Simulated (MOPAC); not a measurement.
MOPAC input (PM6):

```
PM6 FORCE THERMO(298,298) PRECISE LET GEO-OK AUX(PRECISION=9) THREADS=1
C2H6OS

S     0.00009043 1    0.22687609 1   -0.43599135 1
O    -0.00910747 1    1.48314001 1    0.35526257 1
C     1.37447951 1   -0.78211029 1    0.19102305 1
C    -1.36705902 1   -0.79697599 1    0.18271513 1
H     1.34690125 1   -0.91727433 1    1.27590199 1
H    -2.32049048 1   -0.30995854 1   -0.04937858 1
H     1.38254762 1   -1.76611837 1   -0.27863905 1
H     2.32396882 1   -0.28479526 1   -0.03530753 1
H    -1.36161558 1   -1.78097344 1   -0.28694806 1
H    -1.34458947 1   -0.93185558 1    1.26774240 1
```

Output:

```
 *******************************************************************************
 **                                                                           **
 **                              MOPAC v23.2.5                                **
 **                                                                           **
 *******************************************************************************
 ** MOPAC's Digital Object Identifier: https://doi.org/10.5281/zenodo.6511958 **
 **                                                                           **
 ** Please cite the open-source release paper for use of this MOPAC version:  **
 ** J. E. Moussa and J. J. P. Stewart (2026)                                  **
 ** MOPAC: An open-source semiempirical molecular orbital program             **
 ** J. Open Source Softw., 11(119), 8025, https://doi.org/10.21105/joss.08025 **
 *******************************************************************************

                              PM6 CALCULATION RESULTS

 *******************************************************************************
 *  PM6        - The PM6 Hamiltonian to be used
 *  GEO-OK     - OVERRIDE INTERATOMIC DISTANCE AND OTHER SAFETY CHECKS
 *  LET        - OVERRIDE SOME SAFETY CHECKS
 *  PRECISE    - TIGHTER CRITERIA TO BE USED
 *  FORCE      - FORCE CALCULATION SPECIFIED
 *  AUX        - OUTPUT AUXILIARY INFORMATION
 *  THERMO     - THERMODYNAMIC QUANTITIES TO BE CALCULATED
 *******************************************************************************
PM6 FORCE THERMO(298,298) PRECISE LET GEO-OK AUX(PRECISION=9) THREADS=1
 C2H6OS

   ATOM   CHEMICAL          X               Y               Z
  NUMBER   SYMBOL      (ANGSTROMS)     (ANGSTROMS)     (ANGSTROMS)

     1       S          0.00009043  *   0.22687609  *  -0.43599135  *
     2       O         -0.00910747  *   1.48314001  *   0.35526257  *
     3       C          1.37447951  *  -0.78211029  *   0.19102305  *
     4       C         -1.36705902  *  -0.79697599  *   0.18271513  *
     5       H          1.34690125  *  -0.91727433  *   1.27590199  *
     6       H         -2.32049048  *  -0.30995854  *  -0.04937858  *
     7       H          1.38254762  *  -1.76611837  *  -0.27863905  *
     8       H          2.32396882  *  -0.28479526  *  -0.03530753  *
     9       H         -1.36161558  *  -1.78097344  *  -0.28694806  *
    10       H         -1.34458947  *  -0.93185558  *   1.26774240  *

          CARTESIAN COORDINATES

    NO.       ATOM           X           Y           Z

     1         S          0.0001      0.2269     -0.4360
     2         O         -0.0091      1.4831      0.3553
     3         C          1.3745     -0.7821      0.1910
     4         C         -1.3671     -0.7970      0.1827
     5         H          1.3469     -0.9173      1.2759
     6         H         -2.3205     -0.3100     -0.0494
     7         H          1.3825     -1.7661     -0.2786
     8         H          2.3240     -0.2848     -0.0353
     9         H         -1.3616     -1.7810     -0.2869
    10         H         -1.3446     -0.9319      1.2677

 General Reference for PM6:
 "Optimization of Parameters for Semiempirical Methods V: Modification of NDDO Approximations
 and Application to 70 Elements", J. J. P. Stewart, J. Mol. Mod., 13, 1173-1213 (2007)
 URL: https://link.springer.com/article/10.1007/s00894-007-0233-4
[...]

 VIBRATION         20   11A'          ATOM PAIR      ENERGY CONTRIBUTION    RADIAL
 FREQUENCY          2689.92         C  4 -- H  6         +26.9% ( 53.5%)     98.0%
 TRANSITION DIPOLE   0.9646         C  3 -- H  8         +26.9% ( 53.5%)     98.0%
 TRAVEL (Ang.)       0.3145         C  3 -- H  5         +22.1% ( 48.5%)     96.6%
 REDUCED MASS        0.2534         C  4 -- H 10         +22.1% ( 48.5%)     96.6%
 EFFECTIVE MASS      1.4789
 FORCE CONSTANT      1.0805

 VIBRATION         21   10A"          ATOM PAIR      ENERGY CONTRIBUTION    RADIAL
 FREQUENCY          2699.65         C  4 -- H  9         +32.0% ( 58.4%)     99.4%
 TRANSITION DIPOLE   0.3980         C  3 -- H  7         +32.0% ( 58.4%)     99.4%
 TRAVEL (Ang.)       0.3175         C  4 -- H  6          +9.4% ( 31.6%)     87.0%
 REDUCED MASS        0.2478         C  3 -- H  8          +9.4% ( 31.6%)     87.0%
 EFFECTIVE MASS      1.4811
 FORCE CONSTANT      1.0642

 VIBRATION         22   12A'          ATOM PAIR      ENERGY CONTRIBUTION    RADIAL
 FREQUENCY          2703.78         C  3 -- H  7         +31.5% ( 57.8%)     99.3%
 TRANSITION DIPOLE   1.0351         C  4 -- H  9         +31.5% ( 57.8%)     99.3%
 TRAVEL (Ang.)       0.3193         C  4 -- H 10         +11.0% ( 34.1%)     89.0%
 REDUCED MASS        0.2447         C  3 -- H  5         +11.0% ( 34.1%)     89.0%
 EFFECTIVE MASS      1.4889
 FORCE CONSTANT      1.0538

 VIBRATION         23   11A"          ATOM PAIR      ENERGY CONTRIBUTION    RADIAL
 FREQUENCY          2783.88         C  4 -- H  9         +17.3% ( 40.0%)     96.4%
 TRANSITION DIPOLE   0.9468         C  3 -- H  7         +17.3% ( 40.0%)     96.4%
 TRAVEL (Ang.)       0.3846         C  4 -- H  6         +16.5% ( 39.1%)     96.2%
 REDUCED MASS        0.1637         C  3 -- H  8         +16.5% ( 39.1%)     96.2%
 EFFECTIVE MASS      1.1193         C  3 -- H  5         +16.1% ( 38.6%)     96.2%
 FORCE CONSTANT      0.7477         C  4 -- H 10         +16.1% ( 38.6%)     96.2%

 VIBRATION         24   13A'          ATOM PAIR      ENERGY CONTRIBUTION    RADIAL
 FREQUENCY          2790.53         C  3 -- H  7         +17.8% ( 40.5%)     96.2%
 TRANSITION DIPOLE   0.7022         C  4 -- H  9         +17.8% ( 40.5%)     96.2%
 TRAVEL (Ang.)       0.3839         C  3 -- H  5         +16.5% ( 39.0%)     96.0%
 REDUCED MASS        0.1639         C  4 -- H 10         +16.5% ( 39.0%)     96.0%
 EFFECTIVE MASS      1.1290         C  4 -- H  6         +15.6% ( 37.9%)     95.6%
 FORCE CONSTANT      0.7521         C  3 -- H  8         +15.6% ( 37.9%)     95.6%

      SYMMETRY NUMBER FOR POINT-GROUP Cs  =  1

          SYSTEM IS A GROUND STATE

 C2H6OS

          MOLECULE IS NOT LINEAR

          THERE ARE 24 GENUINE VIBRATIONS IN THIS SYSTEM
          THIS THERMODYNAMICS CALCULATION IS LIMITED TO
          MOLECULES WHICH HAVE NO INTERNAL ROTATIONS

                    CALCULATED THERMODYNAMIC PROPERTIES
                                          *
   TEMP. (K)   PARTITION FUNCTION   H.O.F.    ENTHALPY  HEAT CAPACITY ENTROPY
                                   KCAL/MOL   CAL/MOLE    CAL/K/MOL  CAL/K/MOL

 298.00  VIB.     0.3940D+02                  2111.4105    13.7522    14.3858
         ROT.     0.6252D+05                   888.2803     2.9808    24.9260
         INT.     0.2463D+07                  2999.6908    16.7330    39.3118
         TRA.     0.6676D+27                  1480.4672     4.9680    38.9801
         TOT.                      -32.767    4480.1580    21.7010    78.2919

   *: NOTE: HEATS OF FORMATION ARE RELATIVE TO THE
            ELEMENTS IN THEIR STANDARD STATE AT 298K
              (=  Standard Enthalpy of Formation).

            Hvib:  Zero-point energy is not included.
                   frequencies of less than zero cm-1 are not included.
            Hrot = (3/2)RT
            Htra = (3/2)RT + pV = (5/2)RT

            Heat capacity is Cp, not Cv

          For more information, see: HTTP://OpenMOPAC.net/Manual/thermochemistry.html

           FORCE CONSTANT IN CARTESIAN COORDINATES (Millidynes/A)

    ATOM   CHEMICAL       X               Y               Z
   NUMBER   SYMBOL  FORCE CONSTANT  FORCE CONSTANT  FORCE CONSTANT

      1       S        7.772825        4.301829        4.304887
      2       O        6.971514        0.444652        0.436702
      3       C        6.191921        5.063680        6.042744
      4       C        6.191877        5.976461        5.130007
      5       H        1.157589        1.674635        2.435070
      6       H        0.769871        3.711021        0.774334
      7       H        4.100666        0.630235        0.534026
      8       H        0.770003        1.300231        3.184993
      9       H        4.100673        0.532131        0.632123
     10       H        1.157599        1.723299        2.386396

 **********************
 *                    *
 * JOB ENDED NORMALLY *
 *                    *
 **********************

 == MOPAC DONE ==
```
